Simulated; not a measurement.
# C4H6 (singlet): PBE, r2SCAN, PBE0, B3LYP, r2SCANh, wB97X-V over a series of basis sets

Aim: see how these functionals change with the basis for C4H6 (singlet), beside the wave-function levels in the same sets.

Program: an electronic-structure code, Gaussian basis. Level of theory: all electrons in the functionals. These are calculated values, not measurements.

The runs, in order: PBE, r2SCAN, PBE0, B3LYP, r2SCANh, wB97X-V, at STO-3G; 6-31G; 6-31G*; cc-pVDZ; cc-pVTZ; cc-pVQZ (not every functional at every point).

21 further runs of the same task are left out: 2 that didn't finish, 19 set aside as unsound or not needed.

### 1 The geometry

The geometry is an MP2(full)/6-31G* stationary point (not a proven minimum).

10 atoms, charge 0, spin multiplicity 1.

Atoms are counted from 1 here; the program's logs count them from 0.

Bond lengths: C1–C3 1.492 Å, C1–C4 1.492 Å, C1–H5 1.092 Å, C1–H6 1.088 Å, C2–C3 1.492 Å, C2–C4 1.492 Å, C2–H7 1.092 Å, C2–H8 1.088 Å, C3–C4 1.496 Å, C3–H9 1.080 Å, C4–H10 1.080 Å. Angles: C3–C1–C4 60.2°, C3–C1–H5 119.2°, C3–C1–H6 116.9°, C4–C1–H5 119.2°, C4–C1–H6 116.9°, H5–C1–H6 114.1°, C3–C2–C4 60.2°, C3–C2–H7 119.2°, C3–C2–H8 116.9°, C4–C2–H7 119.2°, C4–C2–H8 116.9°, H7–C2–H8 114.1°, C1–C3–C2 98.6°, C1–C3–C4 59.9°, C1–C3–H9 129.6°, C2–C3–C4 59.9°, C2–C3–H9 129.6°, C4–C3–H9 128.1° and more.

No dispersion term is added; wB97X-V holds VV10 nonlocal correlation. B3LYP takes the VWN-RPA correlation.

### 2 PBE, STO-3G

Contents of in.yaml:

```yaml
crystal:
  periodic: [false, false, false]
  atoms:
    - {symbol: C, position_ang: [0.000000, 1.131343, 0.310730]}
    - {symbol: C, position_ang: [0.000000, -1.131343, 0.310730]}
    - {symbol: C, position_ang: [0.747952, 0.000000, -0.311506]}
    - {symbol: C, position_ang: [-0.747952, 0.000000, -0.311506]}
    - {symbol: H, position_ang: [0.000000, 1.237033, 1.397923]}
    - {symbol: H, position_ang: [0.000000, 2.077375, -0.227362]}
    - {symbol: H, position_ang: [0.000000, -1.237033, 1.397923]}
    - {symbol: H, position_ang: [0.000000, -2.077375, -0.227362]}
    - {symbol: H, position_ang: [1.414410, 0.000000, -1.161320]}
    - {symbol: H, position_ang: [-1.414410, 0.000000, -1.161320]}
basis:
  gaussian: {orbitals: STO-3G}
hamiltonian: {xc: {name: PBE}}
output: {orbitals: {seedname: orbitals}}
```

On the command line:

```bash
> dft run in.yaml --threads 1 --pin off --events-out ev --progress --plain --max-ram 4096MiB --backend cpu
```

What it wrote, cut to the lines that bear on the results:

```text
Functional definition: PBE
  name "PBE"
  cite "Perdew, Burke & Ernzerhof, Phys. Rev. Lett. 77, 3865 (1996) doi:10.1103/PhysRevLett.77.3865"
  parent pbe
[...]
361 factors; integrals over basis functions are off by at most 3.1e-5 eV
[...]
mean field -4186.13346196 eV, -153.8375672638 hartree, gradient 1.0e-5 eV, S^2 0.000000; 0 other end points of the search recorded, 0 dependent functions left out
reference -4186.13348431 eV, -153.8375680850 hartree; 15, 15 occupied and 11, 11 virtual orbitals, 361 factors
Total energy: -4186.13348431 eV, -153.8375680850 hartree
```

It took 0.57 s on 1 thread of AMD EPYC 7R13, shared host.

### 3 PBE, 6-31G

in.yaml: that of step 2 with these lines changed.

```diff
@@ -14,3 +14,3 @@
 basis:
-  gaussian: {orbitals: STO-3G}
+  gaussian: {orbitals: 6-31G}
 hamiltonian: {xc: {name: PBE}}
```

The command is unchanged.

What it wrote, cut to the lines that bear on the results:

```text
Functional definition: PBE
  name "PBE"
  cite "Perdew, Burke & Ernzerhof, Phys. Rev. Lett. 77, 3865 (1996) doi:10.1103/PhysRevLett.77.3865"
  parent pbe
[...]
700 factors; integrals over basis functions are off by at most 1.9e-4 eV
[...]
mean field -4236.41730290 eV, -155.6854643349 hartree, gradient 1.1e-5 eV, S^2 0.000000; 0 other end points of the search recorded, 0 dependent functions left out
reference -4236.41732246 eV, -155.6854650536 hartree; 15, 15 occupied and 33, 33 virtual orbitals, 700 factors
Total energy: -4236.41732246 eV, -155.6854650536 hartree
```

Wall time 0.87 s (1 thread of AMD EPYC 7R13, shared host).

### 4 PBE, 6-31G*

in.yaml: that of step 3 with these lines changed.

```diff
@@ -14,3 +14,3 @@
 basis:
-  gaussian: {orbitals: 6-31G}
+  gaussian: {orbitals: "6-31G*"}
 hamiltonian: {xc: {name: PBE}}
```

The command is unchanged.

What it wrote, cut to the lines that bear on the results:

```text
Functional definition: PBE
  name "PBE"
  cite "Perdew, Burke & Ernzerhof, Phys. Rev. Lett. 77, 3865 (1996) doi:10.1103/PhysRevLett.77.3865"
  parent pbe
[...]
924 factors; their error is unknown
[...]
mean field -4237.75239272 eV, -155.7345279807 hartree, gradient 1.1e-5 eV, S^2 0.000000; 0 other end points of the search recorded, 0 dependent functions left out
reference -4237.75241239 eV, -155.7345287035 hartree; 15, 15 occupied and 57, 57 virtual orbitals, 924 factors
Total energy: -4237.75241239 eV, -155.7345287035 hartree
```

Run time: 1.3 s. Hardware: 1 thread of AMD EPYC 7R13, shared host.

### 5 PBE, cc-pVDZ

in.yaml: that of step 4 with these lines changed.

```diff
@@ -14,3 +14,3 @@
 basis:
-  gaussian: {orbitals: "6-31G*"}
+  gaussian: {orbitals: cc-pVDZ}
 hamiltonian: {xc: {name: PBE}}
```

Same command.

What it wrote, cut to the lines that bear on the results:

```text
Functional definition: PBE
  name "PBE"
  cite "Perdew, Burke & Ernzerhof, Phys. Rev. Lett. 77, 3865 (1996) doi:10.1103/PhysRevLett.77.3865"
  parent pbe
[...]
1068 factors; their error is unknown
[...]
mean field -4237.96648804 eV, -155.7423958386 hartree, gradient 9.7e-6 eV, S^2 0.000000; 0 other end points of the search recorded, 0 dependent functions left out
reference -4237.96651513 eV, -155.7423968343 hartree; 15, 15 occupied and 71, 71 virtual orbitals, 1068 factors
Total energy: -4237.96651513 eV, -155.7423968343 hartree
```

Run time: 1.4 s. Hardware: 1 thread of AMD EPYC 7R13, shared host.

### 6 PBE, cc-pVTZ

in.yaml: that of step 5 with these lines changed.

```diff
@@ -14,3 +14,3 @@
 basis:
-  gaussian: {orbitals: cc-pVDZ}
+  gaussian: {orbitals: cc-pVTZ}
 hamiltonian: {xc: {name: PBE}}
```

On the command line:

```bash
> dft run in.yaml --threads 2 --pin off --events-out ev --progress --plain --max-ram 24576MiB --backend cuda --devices 0, --max-vram 18GiB
```

What it wrote, cut to the lines that bear on the results:

```text
Functional definition: PBE
  name "PBE"
  cite "Perdew, Burke & Ernzerhof, Phys. Rev. Lett. 77, 3865 (1996) doi:10.1103/PhysRevLett.77.3865"
  parent pbe
[...]
1016 factors; their error is unknown
[...]
mean field -4239.27120160 eV, -155.7903431775 hartree, gradient 2.8e-5 eV, S^2 0.000000; 0 other end points of the search recorded, 0 dependent functions left out
reference -4239.27123798 eV, -155.7903445147 hartree; 15, 15 occupied and 189, 189 virtual orbitals, 1016 factors
Total energy: -4239.27123798 eV, -155.7903445147 hartree
```

Run time: 2 s. Hardware: 1 × H100 (card shared with other runs) with 2 threads of AMD EPYC 7R13, shared host; peak host memory 0.77 GiB.

### 7 PBE, cc-pVQZ

in.yaml: that of step 6 with these lines changed.

```diff
@@ -14,3 +14,3 @@
 basis:
-  gaussian: {orbitals: cc-pVTZ}
+  gaussian: {orbitals: cc-pVQZ}
 hamiltonian: {xc: {name: PBE}}
```

Launched as before.

What it wrote, cut to the lines that bear on the results:

```text
Functional definition: PBE
  name "PBE"
  cite "Perdew, Burke & Ernzerhof, Phys. Rev. Lett. 77, 3865 (1996) doi:10.1103/PhysRevLett.77.3865"
  parent pbe
[...]
1066 factors; their error is unknown
[...]
mean field -4239.60563484 eV, -155.8026333726 hartree, gradient 1.7e-5 eV, S^2 0.000000; 0 other end points of the search recorded, 0 dependent functions left out
reference -4239.60567793 eV, -155.8026349559 hartree; 15, 15 occupied and 385, 385 virtual orbitals, 1066 factors
Total energy: -4239.60567793 eV, -155.8026349559 hartree
```

Run time: 4.3 s. Hardware: 1 × H100 (card shared with other runs) with 2 threads of AMD EPYC 7R13, shared host; peak host memory 0.9 GiB.

### 8 r2SCAN, STO-3G

in.yaml: that of step 7 with these lines changed.

```diff
@@ -14,4 +14,3 @@
 basis:
-  gaussian: {orbitals: cc-pVQZ}
-hamiltonian: {xc: {name: PBE}}
-output: {orbitals: {seedname: orbitals}}
+  gaussian: {orbitals: STO-3G}
+hamiltonian: {xc: {name: r2SCAN}}
```

On the command line:

```bash
> dft run in.yaml --threads 1 --pin off --events-out ev --progress --plain --max-ram 4096MiB --backend cpu
```

What it wrote, cut to the lines that bear on the results:

```text
Functional definition: r2SCAN
  name "r2SCAN"
  cite "Furness, Kaplan, Ning, Perdew & Sun, J. Phys. Chem. Lett. 11, 8208 (2020) doi:10.1021/acs.jpclett.0c02405"
  cite "Furness, Kaplan, Ning, Perdew & Sun, J. Phys. Chem. Lett. 11, 9248 (2020) doi:10.1021/acs.jpclett.0c03077"
  parent r2scan
[...]
361 factors; integrals over basis functions are off by at most 3.1e-5 eV
[...]
mean field -4189.56907658 eV, -153.9638237724 hartree, gradient 7.8e-6 eV, S^2 0.000000; 0 other end points of the search recorded, 0 dependent functions left out
reference -4189.56908219 eV, -153.9638239786 hartree; 15, 15 occupied and 11, 11 virtual orbitals, 361 factors
Total energy: -4189.56908219 eV, -153.9638239786 hartree
```

Run time: 1.1 s. Hardware: 1 thread of AMD EPYC 7R13, shared host.

### 9 r2SCAN, 6-31G

in.yaml: that of step 8 with these lines changed.

```diff
@@ -14,3 +14,3 @@
 basis:
-  gaussian: {orbitals: STO-3G}
+  gaussian: {orbitals: 6-31G}
 hamiltonian: {xc: {name: r2SCAN}}
```

Launched as before.

What it wrote, cut to the lines that bear on the results:

```text
Functional definition: r2SCAN
  name "r2SCAN"
  cite "Furness, Kaplan, Ning, Perdew & Sun, J. Phys. Chem. Lett. 11, 8208 (2020) doi:10.1021/acs.jpclett.0c02405"
  cite "Furness, Kaplan, Ning, Perdew & Sun, J. Phys. Chem. Lett. 11, 9248 (2020) doi:10.1021/acs.jpclett.0c03077"
  parent r2scan
[...]
700 factors; integrals over basis functions are off by at most 1.9e-4 eV
[...]
mean field -4239.34904373 eV, -155.7932038229 hartree, gradient 7.5e-6 eV, S^2 0.000000; 0 other end points of the search recorded, 0 dependent functions left out
reference -4239.34904979 eV, -155.7932040457 hartree; 15, 15 occupied and 33, 33 virtual orbitals, 700 factors
Total energy: -4239.34904979 eV, -155.7932040457 hartree
```

Run time: 1.7 s. Hardware: 1 thread of AMD EPYC 7R13, shared host.

### 10 r2SCAN, 6-31G*

in.yaml: that of step 9 with these lines changed.

```diff
@@ -14,3 +14,3 @@
 basis:
-  gaussian: {orbitals: 6-31G}
+  gaussian: {orbitals: "6-31G*"}
 hamiltonian: {xc: {name: r2SCAN}}
```

Launched as before.

What it wrote, cut to the lines that bear on the results:

```text
Functional definition: r2SCAN
  name "r2SCAN"
  cite "Furness, Kaplan, Ning, Perdew & Sun, J. Phys. Chem. Lett. 11, 8208 (2020) doi:10.1021/acs.jpclett.0c02405"
  cite "Furness, Kaplan, Ning, Perdew & Sun, J. Phys. Chem. Lett. 11, 9248 (2020) doi:10.1021/acs.jpclett.0c03077"
  parent r2scan
[...]
924 factors; their error is unknown
[...]
mean field -4240.78505164 eV, -155.8459761404 hartree, gradient 5.5e-6 eV, S^2 0.000000; 0 other end points of the search recorded, 0 dependent functions left out
reference -4240.78505776 eV, -155.8459763652 hartree; 15, 15 occupied and 57, 57 virtual orbitals, 924 factors
Total energy: -4240.78505776 eV, -155.8459763652 hartree
```

It took 2.1 s on 1 thread of AMD EPYC 7R13, shared host.

### 11 r2SCAN, cc-pVDZ

in.yaml: that of step 10 with these lines changed.

```diff
@@ -14,3 +14,3 @@
 basis:
-  gaussian: {orbitals: "6-31G*"}
+  gaussian: {orbitals: cc-pVDZ}
 hamiltonian: {xc: {name: r2SCAN}}
```

Launched as before.

What it wrote, cut to the lines that bear on the results:

```text
Functional definition: r2SCAN
  name "r2SCAN"
  cite "Furness, Kaplan, Ning, Perdew & Sun, J. Phys. Chem. Lett. 11, 8208 (2020) doi:10.1021/acs.jpclett.0c02405"
  cite "Furness, Kaplan, Ning, Perdew & Sun, J. Phys. Chem. Lett. 11, 9248 (2020) doi:10.1021/acs.jpclett.0c03077"
  parent r2scan
[...]
1068 factors; their error is unknown
[...]
mean field -4241.19662820 eV, -155.8611012999 hartree, gradient 5.6e-6 eV, S^2 0.000000; 0 other end points of the search recorded, 0 dependent functions left out
reference -4241.19663708 eV, -155.8611016263 hartree; 15, 15 occupied and 71, 71 virtual orbitals, 1068 factors
Total energy: -4241.19663708 eV, -155.8611016263 hartree
```

Wall time 2.7 s (1 thread of AMD EPYC 7R13, shared host).

### 12 r2SCAN, cc-pVTZ

in.yaml: that of step 11 with these lines changed.

```diff
@@ -14,3 +14,4 @@
 basis:
-  gaussian: {orbitals: cc-pVDZ}
+  gaussian: {orbitals: cc-pVTZ}
 hamiltonian: {xc: {name: r2SCAN}}
+output: {forces: true}
```

On the command line:

```bash
> dft run in.yaml --threads 2 --pin off --events-out ev --progress --plain --max-ram 24576MiB --backend cuda --devices 0, --max-vram 18GiB
```

What it wrote, cut to the lines that bear on the results:

```text
Functional definition: r2SCAN
  name "r2SCAN"
  cite "Furness, Kaplan, Ning, Perdew & Sun, J. Phys. Chem. Lett. 11, 8208 (2020) doi:10.1021/acs.jpclett.0c02405"
  cite "Furness, Kaplan, Ning, Perdew & Sun, J. Phys. Chem. Lett. 11, 9248 (2020) doi:10.1021/acs.jpclett.0c03077"
  parent r2scan
[...]
1016 factors; their error is unknown
[...]
Atom 6 at     0.000000    -1.237033     1.397923 Å, force     0.000000     0.046268    -0.045839 eV/Å
Atom 7 at     0.000000    -2.077375    -0.227362 Å, force     0.000000     0.080664     0.029794 eV/Å
Atom 8 at     1.414410     0.000000    -1.161320 Å, force    -0.068510     0.000000     0.074565 eV/Å
Atom 9 at    -1.414410     0.000000    -1.161320 Å, force     0.068510     0.000000     0.074565 eV/Å
Dipole moment:     0.000000    -0.000000    -0.154548 e Å
```

Run time: 2.7 s. Hardware: 1 × H100 (card shared with other runs) with 2 threads of AMD EPYC 7R13, shared host; peak host memory 0.78 GiB.

### 13 r2SCAN, cc-pVQZ

in.yaml: that of step 12 with these lines changed.

```diff
@@ -14,4 +14,3 @@
 basis:
-  gaussian: {orbitals: cc-pVTZ}
+  gaussian: {orbitals: cc-pVQZ}
 hamiltonian: {xc: {name: r2SCAN}}
-output: {forces: true}
```

Launched as before.

What it wrote, cut to the lines that bear on the results:

```text
Functional definition: r2SCAN
  name "r2SCAN"
  cite "Furness, Kaplan, Ning, Perdew & Sun, J. Phys. Chem. Lett. 11, 8208 (2020) doi:10.1021/acs.jpclett.0c02405"
  cite "Furness, Kaplan, Ning, Perdew & Sun, J. Phys. Chem. Lett. 11, 9248 (2020) doi:10.1021/acs.jpclett.0c03077"
  parent r2scan
[...]
1066 factors; their error is unknown
[...]
mean field -4242.72925889 eV, -155.9174244390 hartree, gradient 1.1e-5 eV, S^2 0.000000; 0 other end points of the search recorded, 0 dependent functions left out
reference -4242.72927117 eV, -155.9174248902 hartree; 15, 15 occupied and 385, 385 virtual orbitals, 1066 factors
Total energy: -4242.72927117 eV, -155.9174248902 hartree
```

Run time: 3.5 s. Hardware: 1 × H100 (card shared with other runs) with 2 threads of AMD EPYC 7R13, shared host; peak host memory 0.9 GiB.

### 14 PBE0, STO-3G

in.yaml: that of step 13 with these lines changed.

```diff
@@ -14,3 +14,4 @@
 basis:
-  gaussian: {orbitals: cc-pVQZ}
-hamiltonian: {xc: {name: r2SCAN}}
+  gaussian: {orbitals: STO-3G}
+hamiltonian: {xc: {name: PBE0}}
+output: {orbitals: {seedname: orbitals}}
```

On the command line:

```bash
> dft run in.yaml --threads 1 --pin off --events-out ev --progress --plain --max-ram 4096MiB --backend cpu
```

What it wrote, cut to the lines that bear on the results:

```text
Functional definition: PBE0
  name "PBE0"
  cite "Adamo & Barone, J. Chem. Phys. 110, 6158 (1999) doi:10.1063/1.478522"
  cite "Perdew, Burke & Ernzerhof, Phys. Rev. Lett. 77, 3865 (1996) doi:10.1103/PhysRevLett.77.3865"
  parent pbe
[...]
361 factors; integrals over basis functions are off by at most 3.1e-5 eV
[...]
mean field -4187.27992311 eV, -153.8796989338 hartree, gradient 1.8e-5 eV, S^2 0.000000; 0 other end points of the search recorded, 0 dependent functions left out
reference -4187.27993985 eV, -153.8796995494 hartree; 15, 15 occupied and 11, 11 virtual orbitals, 361 factors
Total energy: -4187.27993985 eV, -153.8796995494 hartree
```

It took 0.6 s on 1 thread of AMD EPYC 7R13, shared host.

### 15 PBE0, 6-31G

in.yaml: that of step 14 with these lines changed.

```diff
@@ -14,3 +14,3 @@
 basis:
-  gaussian: {orbitals: STO-3G}
+  gaussian: {orbitals: 6-31G}
 hamiltonian: {xc: {name: PBE0}}
```

Launched as before.

What it wrote, cut to the lines that bear on the results:

```text
Functional definition: PBE0
  name "PBE0"
  cite "Adamo & Barone, J. Chem. Phys. 110, 6158 (1999) doi:10.1063/1.478522"
  cite "Perdew, Burke & Ernzerhof, Phys. Rev. Lett. 77, 3865 (1996) doi:10.1103/PhysRevLett.77.3865"
  parent pbe
[...]
700 factors; integrals over basis functions are off by at most 1.9e-4 eV
[...]
mean field -4236.97291336 eV, -155.7058826424 hartree, gradient 1.2e-5 eV, S^2 0.000000; 0 other end points of the search recorded, 0 dependent functions left out
reference -4236.97292791 eV, -155.7058831772 hartree; 15, 15 occupied and 33, 33 virtual orbitals, 700 factors
Total energy: -4236.97292791 eV, -155.7058831772 hartree
```

Run time: 0.96 s. Hardware: 1 thread of AMD EPYC 7R13, shared host.

### 16 PBE0, 6-31G*

in.yaml: that of step 15 with these lines changed.

```diff
@@ -14,3 +14,3 @@
 basis:
-  gaussian: {orbitals: 6-31G}
+  gaussian: {orbitals: "6-31G*"}
 hamiltonian: {xc: {name: PBE0}}
```

Launched as before.

What it wrote, cut to the lines that bear on the results:

```text
Functional definition: PBE0
  name "PBE0"
  cite "Adamo & Barone, J. Chem. Phys. 110, 6158 (1999) doi:10.1063/1.478522"
  cite "Perdew, Burke & Ernzerhof, Phys. Rev. Lett. 77, 3865 (1996) doi:10.1103/PhysRevLett.77.3865"
  parent pbe
[...]
772 factors; integrals over basis functions are off by at most 1.2e-3 eV
[...]
mean field -4238.47995847 eV, -155.7612655288 hartree, gradient 8.8e-6 eV, S^2 0.000000; 0 other end points of the search recorded, 0 dependent functions left out
reference -4238.47997301 eV, -155.7612660630 hartree; 15, 15 occupied and 57, 57 virtual orbitals, 772 factors
Total energy: -4238.47997301 eV, -155.7612660630 hartree
```

Run time: 1.4 s. Hardware: 1 thread of AMD EPYC 7R13, shared host.

### 17 PBE0, cc-pVDZ

in.yaml: that of step 16 with these lines changed.

```diff
@@ -14,3 +14,3 @@
 basis:
-  gaussian: {orbitals: "6-31G*"}
+  gaussian: {orbitals: cc-pVDZ}
 hamiltonian: {xc: {name: PBE0}}
```

The command is unchanged.

What it wrote, cut to the lines that bear on the results:

```text
Functional definition: PBE0
  name "PBE0"
  cite "Adamo & Barone, J. Chem. Phys. 110, 6158 (1999) doi:10.1063/1.478522"
  cite "Perdew, Burke & Ernzerhof, Phys. Rev. Lett. 77, 3865 (1996) doi:10.1103/PhysRevLett.77.3865"
  parent pbe
[...]
1104 factors; their error is unknown
[...]
mean field -4238.74330015 eV, -155.7709431570 hartree, gradient 6.0e-5 eV, S^2 0.000000; 0 other end points of the search recorded, 0 dependent functions left out
reference -4238.74332216 eV, -155.7709439660 hartree; 15, 15 occupied and 71, 71 virtual orbitals, 1104 factors
Total energy: -4238.74332216 eV, -155.7709439660 hartree
```

It took 1.6 s on 1 thread of AMD EPYC 7R13, shared host.

### 18 PBE0, cc-pVTZ

in.yaml: that of step 17 with these lines changed.

```diff
@@ -14,4 +14,4 @@
 basis:
-  gaussian: {orbitals: cc-pVDZ}
+  gaussian: {orbitals: cc-pVTZ}
 hamiltonian: {xc: {name: PBE0}}
-output: {orbitals: {seedname: orbitals}}
+output: {forces: true, orbitals: {seedname: orbitals}}
```

On the command line:

```bash
> dft run in.yaml --threads 2 --pin off --events-out ev --progress --plain --max-ram 24576MiB --backend cuda --devices 0, --max-vram 18GiB
```

What it wrote, cut to the lines that bear on the results:

```text
Functional definition: PBE0
  name "PBE0"
  cite "Adamo & Barone, J. Chem. Phys. 110, 6158 (1999) doi:10.1063/1.478522"
  cite "Perdew, Burke & Ernzerhof, Phys. Rev. Lett. 77, 3865 (1996) doi:10.1103/PhysRevLett.77.3865"
  parent pbe
[...]
1052 factors; their error is unknown
[...]
mean field -4239.91374859 eV, -155.8139563439 hartree, gradient 7.8e-6 eV, S^2 0.000000; 0 other end points of the search recorded, 0 dependent functions left out
[...]
Atom 6 at     0.000000    -1.237033     1.397923 Å, force    -0.000000     0.034261    -0.065723 eV/Å
Atom 7 at     0.000000    -2.077375    -0.227362 Å, force    -0.000000     0.086999     0.039123 eV/Å
Atom 8 at     1.414410     0.000000    -1.161320 Å, force    -0.053434     0.000000     0.102825 eV/Å
Atom 9 at    -1.414410     0.000000    -1.161320 Å, force     0.053434     0.000000     0.102825 eV/Å
Dipole moment:     0.000000    -0.000000    -0.153006 e Å
```

Wall time 3.5 s (1 × H100 (card shared with other runs) with 2 threads of AMD EPYC 7R13, shared host); peak host memory 0.8 GiB.

Orbitals, density, ELF and potential are computed afterwards from the orbital file.

Frontier orbitals at PBE0/cc-pVTZ, with the share of their density that lies nearest to each atom:

```csv
orbital,energy (eV),lies on
HOMO-1,-8.94,4 C atoms about 21 % each
HOMO,-6.91,"C3, C4 about 31 % each; H5, H7 about 9 % each"
LUMO,1.58,"H9, H10 about 25 % each; H6, H8 about 16 % each"
```

ELF in a plane through or near 6 of the atoms.

Values, 10 rows by 14 columns:
```
0.00 0.00 0.00 0.00 0.00 0.00 0.00 0.00 0.00 0.00 0.00 0.00 0.00 0.00
0.00 0.00 0.00 0.00 0.02 0.08 0.01 0.00 0.04 0.06 0.01 0.00 0.00 0.00
0.00 0.00 0.00 0.07 0.84 0.94 0.47 0.02 0.85 0.93 0.55 0.01 0.00 0.00
0.00 0.00 0.00 0.11 0.95 1.00 0.82 0.09 0.99 0.99 0.66 0.02 0.00 0.00
0.00 0.00 0.12 0.51 0.68 0.66 0.42 0.19 0.36 0.58 0.63 0.39 0.02 0.00
0.00 0.01 0.67 0.99 1.00 0.29 0.64 0.59 0.42 0.95 1.00 0.97 0.19 0.00
0.00 0.00 0.29 0.95 0.83 0.07 0.40 0.71 0.15 0.42 0.94 0.86 0.03 0.00
0.00 0.00 0.00 0.02 0.01 0.01 0.06 0.10 0.02 0.00 0.02 0.01 0.00 0.00
0.00 0.00 0.00 0.00 0.00 0.00 0.00 0.01 0.00 0.00 0.00 0.00 0.00 0.00
0.00 0.00 0.00 0.00 0.00 0.00 0.00 0.00 0.00 0.00 0.00 0.00 0.00 0.00
```
The map spans 9.4 Å across and 8.0 Å up, centred on the molecule. Atoms in the plane (x, y in Å): C1 (1.1, 0.3), C2 (-1.1, 0.3), H5 (1.2, 1.4), H6 (2.1, -0.2), H7 (-1.2, 1.4), H8 (-2.1, -0.2).

log10 of the density (e/Å³) in the same plane.

Ten even steps from '0' (-4.0) to '9' (2.0):
```
0000000000000000000000000000
0000000000000000000000000000
0000000112221111222110000000
0000011223333223333221100000
0000012334443333444332100000
0000122445554444555442210000
0000123456765445676543210000
0001234556766556676554321000
0011234566876666786654422100
0012345667977667897665432100
0012345777766666677775432100
0012345666666666666665432100
0011234454455665554544321100
0001123333344554433333211000
0000011222233443322221100000
0000000011222332221100000000
0000000000112222110000000000
0000000000000110000000000000
0000000000000000000000000000
0000000000000000000000000000
```
The map spans 9.4 Å across and 8.0 Å up, centred on the molecule. Atoms in the plane (x, y in Å): C1 (1.1, 0.3), C2 (-1.1, 0.3), H5 (1.2, 1.4), H6 (2.1, -0.2), H7 (-1.2, 1.4), H8 (-2.1, -0.2).

On the surface of density 0.002 e/bohr³ the electrostatic potential runs from -0.68 V near C3 to 0.91 V near H10.

[end of part 1 of 2]
